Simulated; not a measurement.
# NH3O (triplet): correlated methods under varied settings at distance O1–H3 along a hydrogen transfer = 0.892 Å

What do other methods and options give for NH3O (triplet) at this geometry, and how long do they take?

Computed with an electronic-structure code, Gaussian basis. Level: the settings change from run to run.

5 further runs of the same task are left out: 5 that didn't finish.

**1. The system**

The geometry derives from fragments relaxed apart (PBE0/def2-TZVP) and kept rigid, so it is no stationary point. A hydrogen atom is moved between rigid fragments.

5 atoms, charge 0, spin multiplicity 3.

Atoms are counted from 1 here; the program's logs count them from 0.

Bond lengths: O1–H2 0.960 Å, O1–H3 0.892 Å, N4–H5 1.040 Å. Angles: H2–O1–H3 105.1°.

**2. MP2 on ROHF/cc-pVDZ**

in.yaml

```yaml
crystal:
  periodic: [false, false, false]
  atoms:
    - {symbol: O, position_ang: [-1.056986, 0.002370, 0.000000]}
    - {symbol: H, position_ang: [-1.306295, 0.928945, 0.000000]}
    - {symbol: H, position_ang: [-0.164986, 0.002370, 0.000000]}
    - {symbol: N, position_ang: [1.207014, 0.002370, 0.000000]}
    - {symbol: H, position_ang: [1.476096, -1.001857, 0.000000]}
basis:
  gaussian: {orbitals: cc-pVDZ}
magnetization: {spin_polarized: false, initial_magnetization: 2}
correlation: {method: mp2, electrons: outside_noble_gas}
accuracy: high
scf: {lower_state_search: full}
output: {forces: true}
```

Started as:

```sh
$ dft run in.yaml --threads 1 --pin off --events-out ev --progress --plain --max-ram 2393MiB
```

Output, shortened:

```text
Functional definition: HF
  name "HF"
  cite "Fock, Z. Phys. 61, 126 (1930) doi:10.1007/BF01340294"
  parent pbe
[...]
873 factors; integrals over basis functions are off by at most 3.6e-9 eV
[...]
mean field -3563.19490228 eV, -130.9449974384 hartree, gradient 1.6e-8 eV, S^2 2.000000; 5 other end points of the search recorded, 0 dependent functions left out
2 core orbitals not correlated: weight in the atoms' cores, before any rotation towards them, 1.000 or more for the frozen orbitals, at most 0.000 for the correlated occupied ones
reference -3563.19490228 eV, -130.9449974384 hartree; 8, 6 occupied and 33, 35 virtual orbitals, 873 factors
second order -8.59781963 eV of doubles, -0.12908850 eV of singles
[...]
Total energy: -3571.92181041 eV, -131.2657053969 hartree
Atom 0 at    -1.056986     0.002370     0.000000 Å, force    -7.126519    -0.630445    -0.000000 eV/Å
Atom 1 at    -1.306295     0.928945     0.000000 Å, force     0.161962     0.200293    -0.000000 eV/Å
Atom 2 at    -0.164986     0.002370     0.000000 Å, force     3.651836     0.547254     0.000000 eV/Å
Atom 3 at     1.207014     0.002370     0.000000 Å, force     3.291770     0.046676    -0.000000 eV/Å
Atom 4 at     1.476096    -1.001857     0.000000 Å, force     0.020952    -0.163777    -0.000000 eV/Å
Dipole moment:     0.376939     0.005651     0.000000 e Å
```

It took 1.6 s on 1 thread of Arm Neoverse V1, shared host.

**3. BCCD(T) on ROHF/cc-pVDZ**

Changes to in.yaml since step 2:

```diff
@@ -9,7 +9,6 @@
 basis:
-  gaussian: {orbitals: cc-pVDZ}
+  gaussian: {orbitals: cc-pVDZ, point_charges: [{charge: 0.50, position_ang: [5.527, -0.321, -0.703]}]}
 magnetization: {spin_polarized: false, initial_magnetization: 2}
-correlation: {method: mp2, electrons: outside_noble_gas}
+correlation: {method: bccd_t, electrons: outside_noble_gas}
 accuracy: high
-scf: {lower_state_search: full}
 output: {forces: true}
```

Launched as before.

Output, shortened:

```text
Functional definition: HF
  name "HF"
  cite "Fock, Z. Phys. 61, 126 (1930) doi:10.1007/BF01340294"
  parent pbe
[...]
873 factors; integrals over basis functions are off by at most 3.6e-9 eV
[...]
mean field -3563.10117784 eV, -130.9415531288 hartree, gradient 1.7e-8 eV, S^2 2.000000; 0 other end points of the search recorded, 0 dependent functions left out
[...]
2 core orbitals not correlated: weight in the atoms' cores, before any rotation towards them, 1.000 or more for the frozen orbitals, at most 0.000 for the correlated occupied ones
reference -3563.10117784 eV, -130.9415531288 hartree; 8, 6 occupied and 33, 35 virtual orbitals, 873 factors
second order -8.61002805 eV of doubles, -0.13023372 eV of singles
cycle   1  -9.26695419 eV  change   -5.2e-1 eV  update   5.8e-2
[...]
cycle  27  -9.50099507 eV  change   1.9e-10 eV  update   1.3e-9
perturbative correction -0.16773063 eV, -0.0061639869 hartree
[...]
Total energy: -3572.76990354 eV, -131.2968722446 hartree
Atom 0 at    -1.056986     0.002370     0.000000 Å, force    -7.057103    -0.721809    -0.008745 eV/Å
Atom 1 at    -1.306295     0.928945     0.000000 Å, force     0.101316     0.319448     0.004435 eV/Å
Atom 2 at    -0.164986     0.002370     0.000000 Å, force     3.729335     0.473362     0.005139 eV/Å
Atom 3 at     1.207014     0.002370     0.000000 Å, force     3.231663     0.471122    -0.014928 eV/Å
Atom 4 at     1.476096    -1.001857     0.000000 Å, force    -0.030191    -0.561906     0.019766 eV/Å
Dipole moment:     0.306186     0.019050     0.003197 e Å
```

Wall time 16 s (1 thread of Arm Neoverse V1, shared host); peak memory 0.32 GiB.

From the report: correlation -9.6687 eV; largest double amplitude 0.04.

**4. NEVPT2(2,3)/6-31G***

Changes to in.yaml since step 3:

```diff
@@ -9,5 +9,5 @@
 basis:
-  gaussian: {orbitals: cc-pVDZ, point_charges: [{charge: 0.50, position_ang: [5.527, -0.321, -0.703]}]}
+  gaussian: {orbitals: "6-31G*", fitting: {mean_field: def2-universal-jkfit}}
 magnetization: {spin_polarized: false, initial_magnetization: 2}
-correlation: {method: bccd_t, electrons: outside_noble_gas}
+correlation: {method: sc_nevpt2, electrons: all, active_space: {window: {electrons: 2, orbitals: 3}, states: [{multiplicity: 3, weights: [1, 0.5, 0.5]}], root: 0}}
 accuracy: high
```

Same command.

Output, shortened:

```text
Functional definition: HF
  name "HF"
  cite "Fock, Z. Phys. 61, 126 (1930) doi:10.1007/BF01340294"
  parent pbe
[...]
208 factors; integrals over basis functions are off by at most 2.9e-2 eV
[...]
mean field -3562.49851489 eV, -130.9194056739 hartree, gradient 2.2e-8 eV, S^2 2.000000; 0 other end points of the search recorded, 0 dependent functions left out
reference -3562.49851489 eV, -130.9194056739 hartree; 10, 8 occupied and 26, 28 virtual orbitals, 208 factors
state -3562.23733115 eV, -130.9098073485 hartree
state -3552.25937795 eV, -130.5431243316 hartree
state -3551.93709545 eV, -130.5312806684 hartree
state -3562.23733115 eV, -130.9098073485 hartree; corrected -3570.97041342 eV, -131.2307422024 hartree
state -3552.25937795 eV, -130.5431243316 hartree; corrected -3560.70420439 eV, -130.8534659792 hartree
state -3551.93709545 eV, -130.5312806684 hartree; corrected -3560.29513042 eV, -130.8384327881 hartree
[...]
Total energy: -3570.97041342 eV, -131.2307422024 hartree
Atom 0 at    -1.056986     0.002370     0.000000 Å, force    -7.258611    -0.672493    -0.000000 eV/Å
Atom 1 at    -1.306295     0.928945     0.000000 Å, force    -0.062760     0.395664    -0.000000 eV/Å
Atom 2 at    -0.164986     0.002370     0.000000 Å, force     3.943462     0.429668     0.000000 eV/Å
Atom 3 at     1.207014     0.002370     0.000000 Å, force     3.376120    -0.158259     0.000000 eV/Å
Atom 4 at     1.476096    -1.001857     0.000000 Å, force     0.001788     0.005420    -0.000000 eV/Å
Dipole moment:     0.370421     0.016046    -0.000000 e Å
```

Run time: 0.27 s. Hardware: 1 thread of Arm Neoverse V1, shared host.

From the report: 4 determinants; active occupations (of the averaged states) 0.75, 0.75, 0.50.

**5. NEVPT2(2,5)/cc-pVDZ**

in.yaml

```yaml
crystal:
  periodic: [false, false, false]
  atoms:
    - {symbol: O, position_ang: [-1.056986, 0.002370, 0.000000]}
    - {symbol: H, position_ang: [-1.306295, 0.928945, 0.000000]}
    - {symbol: H, position_ang: [-0.164986, 0.002370, 0.000000]}
    - {symbol: N, position_ang: [1.207014, 0.002370, 0.000000]}
    - {symbol: H, position_ang: [1.476096, -1.001857, 0.000000]}
basis:
  gaussian: {orbitals: cc-pVDZ}
magnetization: {spin_polarized: false, initial_magnetization: 2}
correlation: {method: sc_nevpt2, electrons: outside_noble_gas, active_space: {window: {electrons: 2, orbitals: 5}, states: [{multiplicity: 3, weights: [0.5, 1, 1]}]}}
output: {forces: true}
```

The command is unchanged.

Output, shortened:

```text
Functional definition: HF
  name "HF"
  cite "Fock, Z. Phys. 61, 126 (1930) doi:10.1007/BF01340294"
  parent pbe
[...]
754 factors; integrals over basis functions are off by at most 2.2e-7 eV
[...]
mean field -3563.19490221 eV, -130.9449974359 hartree, gradient 1.4e-6 eV, S^2 2.000000; 0 other end points of the search recorded, 0 dependent functions left out
reference -3563.19490221 eV, -130.9449974359 hartree; 10, 8 occupied and 33, 35 virtual orbitals, 754 factors
state -3562.61101328 eV, -130.9235399136 hartree
state -3553.81969925 eV, -130.6004650819 hartree
state -3553.49301667 eV, -130.5884597185 hartree
state -3562.61101328 eV, -130.9235399136 hartree; corrected -3571.91144160 eV, -131.2653243504 hartree
state -3553.81969925 eV, -130.6004650819 hartree; corrected -3562.38197919 eV, -130.9151230659 hartree
state -3553.49301667 eV, -130.5884597185 hartree; corrected -3561.95432862 eV, -130.8994071974 hartree
[...]
Total energy: -3564.11681144 eV, -130.9788769754 hartree
Atom 0 at    -1.056986     0.002370     0.000000 Å, force    -6.330825    -0.890249    -0.000000 eV/Å
Atom 1 at    -1.306295     0.928945     0.000000 Å, force     0.219647     0.500827    -0.000000 eV/Å
Atom 2 at    -0.164986     0.002370     0.000000 Å, force     3.803167     0.270532     0.000000 eV/Å
Atom 3 at     1.207014     0.002370     0.000000 Å, force     0.741189     6.643092    -0.000000 eV/Å
Atom 4 at     1.476096    -1.001857     0.000000 Å, force     1.566822    -6.524202    -0.000000 eV/Å
Dipole moment:    -0.059942     0.766072    -0.000000 e Å
```

Wall time 1.9 s (1 thread of Arm Neoverse V1, shared host).

From the report: 12 determinants; active occupations (of the averaged states) 0.80, 0.60, 0.60, 0.00, 0.00.

**6. MP2 on ROHF/6-31G***

Changes to in.yaml since step 5:

```diff
@@ -9,5 +9,6 @@
 basis:
-  gaussian: {orbitals: cc-pVDZ}
+  gaussian: {orbitals: "6-31G*"}
 magnetization: {spin_polarized: false, initial_magnetization: 2}
-correlation: {method: sc_nevpt2, electrons: outside_noble_gas, active_space: {window: {electrons: 2, orbitals: 5}, states: [{multiplicity: 3, weights: [0.5, 1, 1]}]}}
+correlation: {method: mp2, electrons: outside_noble_gas}
+accuracy: high
 output: {forces: true}
```

Launched as before.

Output, shortened:

```text
Functional definition: HF
  name "HF"
  cite "Fock, Z. Phys. 61, 126 (1930) doi:10.1007/BF01340294"
  parent pbe
[...]
683 factors; integrals over basis functions are off by at most 2.5e-9 eV
[...]
mean field -3562.50000893 eV, -130.9194605791 hartree, gradient 1.3e-8 eV, S^2 2.000000; 0 other end points of the search recorded, 0 dependent functions left out
[...]
2 core orbitals not correlated: weight in the atoms' cores, before any rotation towards them, 1.000 or more for the frozen orbitals, at most 0.000 for the correlated occupied ones
reference -3562.50000893 eV, -130.9194605791 hartree; 8, 6 occupied and 26, 28 virtual orbitals, 683 factors
second order -7.98727479 eV of doubles, -0.13085384 eV of singles
[...]
Total energy: -3570.61813757 eV, -131.2177963039 hartree
Atom 0 at    -1.056986     0.002370     0.000000 Å, force    -7.223370    -0.646530     0.000000 eV/Å
Atom 1 at    -1.306295     0.928945     0.000000 Å, force    -0.061861     0.365991    -0.000000 eV/Å
Atom 2 at    -0.164986     0.002370     0.000000 Å, force     3.766471     0.454066    -0.000000 eV/Å
Atom 3 at     1.207014     0.002370     0.000000 Å, force     3.521157    -0.263356     0.000000 eV/Å
Atom 4 at     1.476096    -1.001857     0.000000 Å, force    -0.002398     0.089829    -0.000000 eV/Å
Dipole moment:     0.391708     0.007823    -0.000000 e Å
```

Run time: 0.72 s. Hardware: 1 thread of Arm Neoverse V1, shared host.

**7. NEVPT4(SD)(4,3)/STO-3G**

Changes to in.yaml since step 6:

```diff
@@ -9,6 +9,5 @@
 basis:
-  gaussian: {orbitals: "6-31G*"}
+  gaussian: {orbitals: STO-3G, point_charges: [{charge: 1.00, position_ang: [5.641, -0.822, -0.783]}]}
 magnetization: {spin_polarized: false, initial_magnetization: 2}
-correlation: {method: mp2, electrons: outside_noble_gas}
-accuracy: high
-output: {forces: true}
+hamiltonian: {pseudopotentials: {relativity: scalar}}
+correlation: {method: fic_nevpt4_sd, electrons: all, active_space: {window: {electrons: 4, orbitals: 3}}}
```

Launched as before.

Output:

```text
Functional definition: HF
  name "HF"
  cite "Fock, Z. Phys. 61, 126 (1930) doi:10.1007/BF01340294"
  parent pbe
  exchange = exact_x
  correlation = 0
172 factors; integrals over basis functions are off by at most 3.7e-5 eV
mean field evaluation 1: about -3515.1904 eV, gradient 1.7e1 eV
mean field evaluation 2: about -3515.2494 eV, gradient 1.7e1 eV
mean field evaluation 4: about -3516.4330 eV, gradient 1.2e0 eV
mean field evaluation 8: about -3516.4457 eV, gradient 1.7e-3 eV
mean field -3516.44573323 eV, -129.2269971637 hartree, gradient 2.7e-6 eV, S^2 2.000000; 0 other end points of the search recorded, 0 dependent functions left out
reference -3516.44573323 eV, -129.2269971637 hartree; 10, 8 occupied and 3, 5 virtual orbitals, 172 factors
state -3516.44573323 eV, -129.2269971637 hartree
state -3516.44573323 eV, -129.2269971637 hartree; corrected -3518.49842171 eV, -129.3024320738 hartree
WARN: 1 active orbitals are nearly empty or full. The corrections depend on them more than the energy does, and are more stable in an active space without them
Total energy: -3518.49842171 eV, -129.3024320738 hartree
Relativity: scalar
```

Wall time 0.21 s (1 thread of Arm Neoverse V1, shared host).

From the report: 9 determinants; active occupations 2.00, 1.00, 1.00. The report marks this result as in doubt.

**8. CCSDT(Q) on UHF/6-31G**

in.yaml

```yaml
crystal:
  periodic: [false, false, false]
  atoms:
    - {symbol: O, position_ang: [-1.056986, 0.002370, 0.000000]}
    - {symbol: H, position_ang: [-1.306295, 0.928945, 0.000000]}
    - {symbol: H, position_ang: [-0.164986, 0.002370, 0.000000]}
    - {symbol: N, position_ang: [1.207014, 0.002370, 0.000000]}
    - {symbol: H, position_ang: [1.476096, -1.001857, 0.000000]}
basis:
  gaussian: {orbitals: 6-31G}
magnetization: {spin_polarized: true, initial_magnetization: 2}
correlation: {method: ccsdt_q, electrons: outside_noble_gas}
```

Same command.

Output, shortened:

```text
Functional definition: HF
  name "HF"
  cite "Fock, Z. Phys. 61, 126 (1930) doi:10.1007/BF01340294"
  parent pbe
[...]
499 factors; integrals over basis functions are off by at most 4.3e-8 eV
[...]
mean field -3561.60859924 eV, -130.8867018771 hartree, gradient 1.6e-6 eV, S^2 2.015592; 0 other end points of the search recorded, 0 dependent functions left out
2 core orbitals not correlated: weight in the atoms' cores, before any rotation towards them, 1.000 or more for the frozen orbitals, at most 0.000 for the correlated occupied ones
reference -3561.60859924 eV, -130.8867018771 hartree; 8, 6 occupied and 14, 16 virtual orbitals, 499 factors
second order -5.02580962 eV of doubles, -0.00000000 eV of singles
cycle   1  -5.30590284 eV  change   -2.8e-1 eV  update   5.7e-2
[...]
cycle  18  -5.60923075 eV  change   -1.6e-7 eV  update   8.7e-7
perturbative correction -0.01411761 eV, -0.0005188127 hartree
Total energy: -3567.23194761 eV, -131.0933561178 hartree
```

Wall time 5.5 s (1 thread of Arm Neoverse V1, shared host).

From the report: ⟨S²⟩ of the determinant 2.016 (pure triplet: 2.00); correlation -5.6233 eV; T1 0.013; largest double amplitude 0.05.

**9. CCSDT on ROHF/6-31G**

Changes to in.yaml since step 8:

```diff
@@ -10,3 +10,5 @@
   gaussian: {orbitals: 6-31G}
-magnetization: {spin_polarized: true, initial_magnetization: 2}
-correlation: {method: ccsdt_q, electrons: outside_noble_gas}
+magnetization: {spin_polarized: false, initial_magnetization: 2}
+correlation: {method: ccsdt, electrons: valence}
+scf: {omitted_lower_state_checks: [cluster_reference]}
+output: {forces: true}
```

Launched as before.

Output, shortened:

```text
Functional definition: HF
  name "HF"
  cite "Fock, Z. Phys. 61, 126 (1930) doi:10.1007/BF01340294"
  parent pbe
[...]
499 factors; integrals over basis functions are off by at most 4.3e-8 eV
[...]
mean field -3561.45586574 eV, -130.8810890246 hartree, gradient 9.7e-6 eV, S^2 2.000000; 0 other end points of the search recorded, 0 dependent functions left out
2 core orbitals not correlated: weight in the atoms' cores, before any rotation towards them, 1.000 or more for the frozen orbitals, at most 0.000 for the correlated occupied ones
reference -3561.45586574 eV, -130.8810890246 hartree; 8, 6 occupied and 14, 16 virtual orbitals, 499 factors
second order -5.06332995 eV of doubles, -0.08035852 eV of singles
cycle   1  -5.44807472 eV  change   -3.0e-1 eV  update   6.0e-2
[...]
cycle  18  -5.76102645 eV  change    1.8e-7 eV  update   9.4e-7
[...]
Total energy: -3567.21689219 eV, -131.0928028417 hartree
Atom 0 at    -1.056986     0.002370     0.000000 Å, force    -7.094807    -0.477308    -0.000000 eV/Å
Atom 1 at    -1.306295     0.928945     0.000000 Å, force    -0.740742     0.792621    -0.000000 eV/Å
Atom 2 at    -0.164986     0.002370     0.000000 Å, force     4.104696    -0.065597     0.000000 eV/Å
Atom 3 at     1.207014     0.002370     0.000000 Å, force     3.435570     0.350135    -0.000000 eV/Å
Atom 4 at     1.476096    -1.001857     0.000000 Å, force     0.295283    -0.599851     0.000000 eV/Å
Dipole moment:     0.441753     0.031462     0.000000 e Å
Checks for a lower state left out: cluster_reference
```

Wall time 19 s (1 thread of Arm Neoverse V1, shared host); peak memory 0.33 GiB.

From the report: correlation -5.7610 eV; T1 0.019; largest double amplitude 0.05.

**10. The runs in one table**

Where basis and cores are those of an earlier UCCSDT(Q)/cc-pVDZ run (-3572.8779 eV), and the state is the same kind, the miss against it is given. † marks a result that the program doubts.

| level | correlated | functions | energy (eV) | from UCCSDT(Q) (meV) | time |
| --- | --- | --- | --- | --- | --- |
| MP2 on ROHF/cc-pVDZ | outside noble gas | 43 | -3571.9218 | 956.1 | 1.6 s |
| BCCD(T) on ROHF/cc-pVDZ (beside a point charge) | outside noble gas | 43 | -3572.7699 |  | 16 s |
| NEVPT2(2,3)/6-31G* (lowest root of an average) | all | 36 | -3570.9704 |  | 0.27 s |
| NEVPT2(2,5)/cc-pVDZ (mean of several states) | outside noble gas | 43 | -3564.1168 |  | 1.9 s |
| MP2 on ROHF/6-31G* | outside noble gas | 36 | -3570.6181 |  | 0.72 s |
| NEVPT4(SD)(4,3)/STO-3G (beside a point charge, relativity set) † | all | 13 | -3518.4984 |  | 0.21 s |
| CCSDT(Q) on UHF/6-31G | outside noble gas | 24 | -3567.2319 |  | 5.5 s |
| CCSDT on ROHF/6-31G | valence | 24 | -3567.2169 |  | 19 s |

**11. Summary of results**

| quantity | value |
| --- | --- |
| runs | 8 |
| quickest | NEVPT4(SD)(4,3)/STO-3G (beside a point charge, relativity set) †, 0.21 s |
| slowest | CCSDT on ROHF/6-31G, 19 s |

**Reading.** Total energies in different bases, with other cores or another treatment of relativity can't be set against each other. CCSDT on ROHF/6-31G took 88 times as long as NEVPT4(SD)(4,3)/STO-3G (beside a point charge, relativity set) †; the jobs differ in more than the method.
